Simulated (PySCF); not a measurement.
# butyric acid (C₄H₈O₂): electronic excitations at several levels of theory

Aim: compute the electronic excitations of butyric acid (C₄H₈O₂) (`CCCC(=O)O`) at several levels, and see how far they spread and what each costs.

Programs: PySCF 2.14.0, with density-fitted response routines of our own. Each step states its level of theory. These are calculated values for one molecule in the gas phase, unless marked as measured. Atoms count from 0, in the outputs and in this text.

**Measured values to compare with.**

From Muller, Mokrushina, Arlt, J. Chem. Eng. Data 57 (2012) 1231, supporting information: dipole moment (phase not stated) 1.23 D.

How close the calculation comes is told below.

### 1 The starting structure

14 atoms, charge 0, multiplicity 1; geometry from: MMFF94s.

Bonds of the start (Å): C0–C1 1.52, C1–C2 1.53, C2–C3 1.50, C3–O4 1.22, C3–O5 1.35, C0–H6 1.09, C0–H7 1.09, C0–H8 1.09, C1–H9 1.10, C1–H10 1.10, C2–H11 1.10, C2–H12 1.10, O5–H13 0.98.

### 2 Relaxing the molecule at PBE0-D3(BJ)/def2-SVP

What the job is given:

```
{"job": {"xc": "PBE0", "basis": "def2-SVP", "d3": "d3bj", "grid": 1, "kind": "geom"}, "charge": 0, "multiplicity": 1}
C     -1.935045    -0.359969     0.653508
C     -0.652094     0.427480     0.443764
C      0.388304    -0.389571    -0.317466
C      1.660246     0.386394    -0.527333
O      1.906618     1.524066    -0.167004
O      2.580694    -0.333244    -1.199499
H     -2.665621     0.244229     1.200417
H     -2.380414    -0.646654    -0.304505
H     -1.746489    -1.270382     1.231373
H     -0.878616     1.349430    -0.105199
H     -0.249973     0.730901     1.417878
H     -0.006594    -0.671380    -1.299810
H      0.630722    -1.298442     0.244272
H      3.348263     0.272294    -1.270396
```

On the command line:

```sh
$ OMP_NUM_THREADS=1 python probes_run.py task.json out
```

The driver reads the jobs from task.json and runs them one after another.

Standard output:

```text
step   0  E = -307.14871576  max force = 0.023600
step   1  E = -307.15044070  max force = 0.004735
step   2  E = -307.15058061  max force = 0.001989
step   3  E = -307.15060895  max force = 0.000468
step   4  E = -307.15060968  max force = 0.000789
step   5  E = -307.15061430  max force = 0.000146
optimisation converged
```

Wall time 33 s (1 thread of Arm Neoverse V1, shared host); peak memory 0.51 GiB.

Relaxation path:

```
step  energy from step 0 (eV)  largest force component (eV/Å)
   0                   0.0000                          1.2136
   1                  -0.0469                          0.2435
   2                  -0.0507                          0.1023
   3                  -0.0515                          0.0241
   4                  -0.0515                          0.0406
   5                  -0.0517                          0.0075
```

Close pairs (by a distance rule), those that changed most:

```
  bond  before (Å)  after (Å)  change (Å)
 C3–O4       1.219      1.203      -0.016
O5–H13       0.980      0.970      -0.011
C2–H12       1.096      1.105      +0.009
 C1–C2       1.526      1.518      -0.009
C2–H11       1.096      1.104      +0.008
 C0–H8       1.095      1.102      +0.007
 C0–H7       1.095      1.102      +0.007
 C3–O5       1.348      1.342      -0.006
```

The next job starts from the end point, and lists it.

```
                         at the end point                value
  point group (found at 0.08 Å tolerance)                   C1
rotational constants (GHz, main isotopes)  9.113, 1.841, 1.577
                        dipole moment (D)                 1.47
```

### 3 TDDFT and polarisability: PBE0/aug-cc-pVDZ

What the job is given:

```
{"job": {"kind": "uv", "xc": "PBE0", "basis": "aug-cc-pVDZ"}, "charge": 0, "multiplicity": 1}
C     -1.956184    -0.320371     0.642345
C     -0.654853     0.438801     0.447124
C      0.381363    -0.361331    -0.320433
C      1.691319     0.357396    -0.489329
O      1.970995     1.429583    -0.021295
O      2.552793    -0.346547    -1.239089
H     -2.693555     0.283239     1.192081
H     -2.409060    -0.599215    -0.322962
H     -1.798554    -1.251021     1.211412
H     -0.840325     1.386078    -0.084810
H     -0.228780     0.730993     1.420190
H      0.021272    -0.639492    -1.325956
H      0.598133    -1.323042     0.177761
H      3.365437     0.180086    -1.287039
```

Level: TDDFT PBE0/aug-cc-pVDZ, vertical, gas phase, core orbitals frozen in the response.

Standard output:

```text
coarse grid: 11480 points
cycle   1  E = -307.2455665981  dE =  8.085e-01  |g| = 8.922e-01  |ddm| = 8.323e+00
cycle   2  E = -306.9346996207  dE =  3.109e-01  |g| = 1.562e+00  |ddm| = 3.562e+00
cycle   3  E = -307.3899319324  dE = -4.552e-01  |g| = 2.729e-01  |ddm| = 2.360e+00
cycle   4  E = -307.4040663083  dE = -1.413e-02  |g| = 6.629e-02  |ddm| = 4.300e-01
cycle   5  E = -307.4047590144  dE = -6.927e-04  |g| = 2.195e-02  |ddm| = 1.092e-01
cycle   6  E = -307.4048698330  dE = -1.108e-04  |g| = 4.002e-03  |ddm| = 5.008e-02
cycle   7  E = -307.4048733003  dE = -3.467e-06  |g| = 1.046e-03  |ddm| = 8.261e-03
final grid: 110224 points
cycle   8  E = -307.4095466425  dE = -2.032e-05  |g| = 1.130e-02  |ddm| = 1.875e-01
cycle   9  E = -307.4095061752  dE =  4.047e-05  |g| = 1.827e-02  |ddm| = 5.009e-02
cycle  10  E = -307.4095729184  dE = -6.674e-05  |g| = 2.615e-03  |ddm| = 2.742e-02
cycle  11  E = -307.4095743107  dE = -1.392e-06  |g| = 3.119e-04  |ddm| = 3.844e-03
cycle  12  E = -307.4095743256  dE = -1.488e-08  |g| = 1.295e-04  |ddm| = 6.421e-04
cycle  13  E = -307.4095743290  dE = -3.407e-09  |g| = 2.273e-05  |ddm| = 2.581e-04
cycle  14  E = -307.4095743291  dE = -1.152e-10  |g| = 6.167e-06  |ddm| = 5.674e-05
converged SCF energy = -307.4095743291

Static polarisability (au): isotropic 58.436, principal 46.769 58.691 69.849

Singlet excitations
state   eV       nm        f      main configurations
  1   5.9245    209.3   0.00018   H->L+1 0.85, H->L+4 0.11
  2   6.8835    180.1   0.05134   H->L 0.87, H->L+2 0.08
  3   7.4084    167.4   0.00243   H->L+2 0.80, H->L 0.09
  4   7.8021    158.9   0.00105   H->L+4 0.69, H->L+3 0.15, H->L+1 0.10
  5   7.8336    158.3   0.00600   H->L+3 0.78, H->L+4 0.14
  6   7.9806    155.4   0.00096   H-1->L 0.69, H-2->L 0.11, H-1->L+2 0.09
  7   8.0408    154.2   0.00422   H->L+5 0.83
  8   8.2025    151.2   0.00710   H-2->L 0.59, H-1->L 0.17, H-1->L+2 0.17
  9   8.3150    149.1   0.02124   H-1->L+1 0.75, H-2->L+1 0.17
 10   8.5780    144.5   0.09401   H-2->L+1 0.56, H-1->L+1 0.11, H-1->L+2 0.10

Triplet excitations (Tamm-Dancoff, eV): 5.3788 6.2621 6.7413 7.3152
```

It took 33 s on 1 thread of Arm Neoverse V1, shared host; peak memory 0.83 GiB.

The orbitals next to the gap, with their largest atomic shares:

```
orbital     eV                         atoms
 HOMO−3  -9.80     C1 26 %, C0 26 %, C2 17 %
 HOMO−2  -9.45     O4 24 %, C1 17 %, O5 12 %
 HOMO−1  -9.28     O5 28 %, O4 21 %, C1 15 %
   HOMO  -8.09     O4 66 %, C3 12 %, O5 10 %
   LUMO  -0.16  H13 26 %, H12 14 %, H11 12 %
 LUMO+1   0.12     C3 35 %, O4 22 %, C2 12 %
 LUMO+2   0.17    H13 34 %, H6 15 %, H7 13 %
```

With each of the 10 states as a Gaussian band of 0.4 eV half-width at 1/e, the curve within the window shown has maxima at 180 nm (ε 2,100), 146 nm (ε 4,600) L/(mol cm). Beyond the last state computed it falls off for lack of states. The curve at chosen wavelengths:

(nm, ε (L/mol/cm)): (140, 2307), (144, 4321), (147, 4508), (151, 3161), (155, 1705), (159, 878), (162, 579), (166, 507), (170, 830), (173, 1290), (177, 1898), (181, 2090), (185, 1744), (188, 1292), (192, 713), (196, 324), (200, 126), (203, 59), (207, 23), (211, 11), (214, 8), (218, 6), (222, 4), (226, 2), (229, 2), (233, 1)

Ground-state properties from the same run:

```
           property  computed  measured
  dipole moment (D)      1.59      1.23
polarisability (Å³)      8.66         –
 HOMO–LUMO gap (eV)      7.93         –
      −ε(HOMO) (eV)      8.09         –
```

Measured: unstated (gas or solution; conformer average); Muller, Mokrushina, Arlt, J. Chem. Eng. Data 57 (2012) 1231, supporting information.

### 4 Excited states and response: PBE0/def2-TZVPD

Settings changed since step 3:

```diff
@@ -1,2 +1,2 @@
-{"job": {"kind": "uv", "xc": "PBE0", "basis": "aug-cc-pVDZ"}, "charge": 0, "multiplicity": 1}
+{"job": {"kind": "uv", "xc": "PBE0", "basis": "def2-TZVPD"}, "charge": 0, "multiplicity": 1}
 C     -1.956184    -0.320371     0.642345
```

Level: TDDFT PBE0/def2-TZVPD, vertical, gas phase, core orbitals frozen in the response.

Standard output:

```text
coarse grid: 11480 points
cycle   1  E = -307.3323690840  dE =  7.810e-01  |g| = 9.418e-01  |ddm| = 3.469e+00
cycle   2  E = -307.0018072779  dE =  3.306e-01  |g| = 1.647e+00  |ddm| = 2.450e+00
cycle   3  E = -307.4837266768  dE = -4.819e-01  |g| = 2.885e-01  |ddm| = 1.803e+00
cycle   4  E = -307.4986175905  dE = -1.489e-02  |g| = 7.601e-02  |ddm| = 2.358e-01
cycle   5  E = -307.4994563955  dE = -8.388e-04  |g| = 2.426e-02  |ddm| = 6.033e-02
cycle   6  E = -307.4995843957  dE = -1.280e-04  |g| = 4.609e-03  |ddm| = 2.710e-02
cycle   7  E = -307.4995886973  dE = -4.302e-06  |g| = 1.182e-03  |ddm| = 7.044e-03
final grid: 110224 points
cycle   8  E = -307.4891578760  dE = -5.968e-05  |g| = 1.184e-02  |ddm| = 3.446e-01
cycle   9  E = -307.4891154138  dE =  4.246e-05  |g| = 1.918e-02  |ddm| = 2.619e-02
cycle  10  E = -307.4891837656  dE = -6.835e-05  |g| = 2.746e-03  |ddm| = 1.418e-02
cycle  11  E = -307.4891851763  dE = -1.411e-06  |g| = 4.367e-04  |ddm| = 2.395e-03
cycle  12  E = -307.4891852021  dE = -2.581e-08  |g| = 2.002e-04  |ddm| = 5.730e-04
cycle  13  E = -307.4891852099  dE = -7.778e-09  |g| = 2.829e-05  |ddm| = 2.110e-04
cycle  14  E = -307.4891852101  dE = -1.695e-10  |g| = 6.199e-06  |ddm| = 6.599e-05
converged SCF energy = -307.4891852101

Static polarisability (au): isotropic 58.418, principal 46.867 58.577 69.810

Singlet excitations
state   eV       nm        f      main configurations
  1   5.9348    208.9   0.00016   H->L+1 0.87, H->L 0.09
  2   7.0528    175.8   0.05810   H->L 0.85, H->L+1 0.09
  3   7.7024    161.0   0.00238   H->L+2 0.83
  4   8.1361    152.4   0.00113   H-1->L 0.69, H-2->L 0.14
  5   8.1785    151.6   0.00429   H->L+3 0.95
  6   8.3409    148.6   0.01403   H-1->L+1 0.58, H->L+4 0.14, H-2->L+1 0.09
  7   8.4090    147.4   0.00420   H->L+5 0.71, H->L+4 0.15
  8   8.4159    147.3   0.01471   H->L+4 0.41, H->L+5 0.23, H-2->L 0.13
  9   8.4562    146.6   0.00967   H-2->L 0.35, H-2->L+1 0.15, H-1->L+2 0.14
 10   8.6845    142.8   0.11332   H-2->L+1 0.46, H-1->L+1 0.14, H-3->L+1 0.11

Triplet excitations (Tamm-Dancoff, eV): 5.3916 6.2626 6.8886 7.5926
```

Run time: 67 s. Hardware: 1 thread of Arm Neoverse V1, shared host; peak memory 1.2 GiB.

In short: HOMO -8.11 eV, LUMO 0.09 eV; lowest singlet 5.93 eV.

### 5 TDDFT and polarisability: PBE0/6-31+G*

Settings changed since step 4:

```diff
@@ -1,2 +1,2 @@
-{"job": {"kind": "uv", "xc": "PBE0", "basis": "def2-TZVPD"}, "charge": 0, "multiplicity": 1}
+{"job": {"kind": "uv", "xc": "PBE0", "basis": "6-31+G*"}, "charge": 0, "multiplicity": 1}
 C     -1.956184    -0.320371     0.642345
```

With the program's defaults for keys left out, this is: TDDFT PBE0/6-31+G*, vertical, gas phase, core orbitals frozen in the response.

Standard output:

```text
coarse grid: 11480 points
cycle   1  E = -307.2665408802  dE =  8.004e-01  |g| = 8.800e-01  |ddm| = 3.799e+00
cycle   2  E = -306.9651519051  dE =  3.014e-01  |g| = 1.537e+00  |ddm| = 3.509e+00
cycle   3  E = -307.4091778968  dE = -4.440e-01  |g| = 2.707e-01  |ddm| = 2.795e+00
cycle   4  E = -307.4232273979  dE = -1.405e-02  |g| = 6.529e-02  |ddm| = 3.499e-01
cycle   5  E = -307.4239129886  dE = -6.856e-04  |g| = 2.145e-02  |ddm| = 1.026e-01
cycle   6  E = -307.4240193617  dE = -1.064e-04  |g| = 3.857e-03  |ddm| = 3.872e-02
cycle   7  E = -307.4240225876  dE = -3.226e-06  |g| = 9.756e-04  |ddm| = 8.356e-03
final grid: 110224 points
cycle   8  E = -307.3690806320  dE = -1.283e-05  |g| = 1.126e-02  |ddm| = 7.240e-02
cycle   9  E = -307.3690409870  dE =  3.965e-05  |g| = 1.815e-02  |ddm| = 3.467e-02
cycle  10  E = -307.3691069964  dE = -6.601e-05  |g| = 2.633e-03  |ddm| = 2.120e-02
cycle  11  E = -307.3691084246  dE = -1.428e-06  |g| = 2.904e-04  |ddm| = 3.426e-03
cycle  12  E = -307.3691084383  dE = -1.373e-08  |g| = 1.108e-04  |ddm| = 4.004e-04
cycle  13  E = -307.3691084408  dE = -2.496e-09  |g| = 1.895e-05  |ddm| = 1.587e-04
cycle  14  E = -307.3691084409  dE = -7.697e-11  |g| = 5.599e-06  |ddm| = 5.787e-05
converged SCF energy = -307.3691084409

Static polarisability (au): isotropic 53.357, principal 42.528 55.253 62.289

Singlet excitations
state   eV       nm        f      main configurations
  1   6.0044    206.5   0.00030   H->L 0.66, H->L+1 0.32
  2   7.1750    172.8   0.06955   H->L+1 0.64, H->L 0.31
  3   7.9056    156.8   0.00198   H->L+2 0.78
  4   8.2177    150.9   0.00133   H-1->L+1 0.46, H-1->L 0.27, H-2->L+1 0.13
  5   8.3170    149.1   0.00565   H->L+3 0.91
  6   8.3983    147.6   0.00037   H->L+4 0.49, H->L+5 0.44
  7   8.4591    146.6   0.01463   H-1->L 0.39, H-1->L+1 0.19, H-2->L 0.15
  8   8.5161    145.6   0.02246   H->L+5 0.29, H->L+4 0.27, H-2->L 0.16
  9   8.6662    143.1   0.00395   H-2->L+1 0.38, H-1->L+2 0.16, H-1->L+1 0.15
 10   8.7947    141.0   0.00376   H-3->L 0.69, H-3->L+1 0.26

Triplet excitations (Tamm-Dancoff, eV): 5.4488 6.2959 6.9742 7.7952
```

Wall time 15 s (1 thread of Arm Neoverse V1, shared host); peak memory 0.67 GiB.

This run: HOMO -8.14 eV, LUMO 0.23 eV; lowest singlet 6.00 eV.

### 6 Run by run: electronic excitations

Excitations and ground-state properties, with basis size and wall time:

```
             run  lowest singlet (eV)  brightest (eV)      f  gap (eV)  α (Å³)  μ (D)  functions  time
PBE0/aug-cc-pVDZ                 5.92            8.58  0.094      7.93    8.66   1.59        210  33 s
 PBE0/def2-TZVPD                 5.93            8.68  0.113      8.20    8.66   1.59        300  67 s
    PBE0/6-31+G*                 6.00            7.17  0.070      8.38    7.91   1.54        124  15 s
```

Measured dipole: 1.23 D (unstated (gas or solution; conformer average); Muller, Mokrushina, Arlt, J. Chem. Eng. Data 57 (2012) 1231, supporting information).

### 7 What came out

| quantity | value |
| --- | --- |
| point group | C1 |
| rotational constants (main isotopes) | 9.11, 1.84, 1.58 GHz |
| lowest singlet (PBE0/aug-cc-pVDZ) | 5.92 eV (209 nm), f = 0.000 |
| brightest single state of those computed | state 10, 8.58 eV, f = 0.094 |
| lowest triplet | 5.38 eV |
| range of the lowest singlet | 5.92 to 6.00 eV |

**Reading.** Single values in the summary come from the first run of each kind that ended normally (PBE0/aug-cc-pVDZ), which need not be the best level. The optimisation took 5 steps and gained 0.052 eV; among the close pairs (by a distance rule), C3–O4 changed most, from 1.219 to 1.203 Å. No frequency check was run at this level, so the end point may be a saddle. The first singlet state (HOMO→LUMO+1 0.85, HOMO→LUMO+4 0.11) lies at 5.92 eV and is dark; of the 10 states computed, the strongest absorption comes from state 10 at 8.58 eV (the last computed, so partners may be missing). The lowest triplet lies 0.55 eV below the lowest singlet (triplets in Tamm-Dancoff, singlets in full TDDFT). States above −ε(HOMO) lie where TDDFT describes them poorly and they hang on the basis; the brightest is among them. The dipole moment, 1.59 D, compares with 1.23 D measured (one conformer here). The lowest singlet runs from 5.92 eV (PBE0/aug-cc-pVDZ) to 6.00 eV (PBE0/6-31+G*), while the orbital gap spans 7.93 to 8.38 eV. The lowest state need not be the same one in every run. The runs solved for a few states only, so the brightest column depends on that window.
